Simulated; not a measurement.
## LaAlO3, first-principles data

LaAlO3:
Space group Pm-3m (No. 221); a = 3.776 Å, b = 3.776 Å, c = 3.776 Å, α = 90.00°, β = 90.00°, γ = 90.00°

```csv
atom,site,symmetry,x,y,z
Al,1b,m-3m,0.5000,0.5000,0.5000
La,1a,m-3m,0.0000,0.0000,0.0000
O,3c,4/mm.m,0.0000,0.5000,0.5000
```

Space group Pm-3m (No. 221), cubic perovskite; conventional cell a = b = c = 3.776 Å, α = β = γ = 90.00°.

Method: HSE06 in a plane-wave PAW code. The cell and atoms are relaxed at this level. Other levels are named where they apply.

**Cell and energy**

```
Property             Result
---------------  ----------
Volume per atom    10.77 Å³
Density          6.60 g/cm³
```

**Electronic structure**

```
Property                                               Value
----------------------------------------  ------------------
Band gap                                  4.88 eV (indirect)
Valence-band maximum                                    at R
Conduction-band minimum                                 at Γ
Smallest direct gap on the standard path             5.03 eV
```

**Mechanics**

```
Property                              Value
----------------------------------  -------
Bulk modulus (Birch–Murnaghan fit)  213 GPa
Pressure derivative B′                  4.2
```

**Charges**

```
Item                                  Result
-------------  -----------------------------
Bader charges  Al +2.59, La +2.21, O -1.60 e
```

Measured values beside these (the calculation is for a static lattice, so differences also hold thermal and zero-point effects unless the basis says static lattice):

| quantity | measured | HSE06 | basis and source |
|---|---|---|---|
| a (Å) | 3.810 | 3.776 | high temperature; as given in Fedwa El-Mellouhi, Edward N. Brothers, Melissa J. Lucero et al., Physical Review B (2013), arXiv:1211.6371 |

This is a known high-temperature phase of the composition, computed here at zero pressure and temperature. Symmetry was held in the HSE06 relaxation; its stability against distortions is not shown here. The hybrid was solved on a coarse mesh, the path and, where they were found, the r²SCAN edge points; its band edges are the extreme levels among these. Scalar-relativistic: spin–orbit coupling is off unless named, which matters more the heavier the elements.

Potentials: the later of the program's two PAW sets.
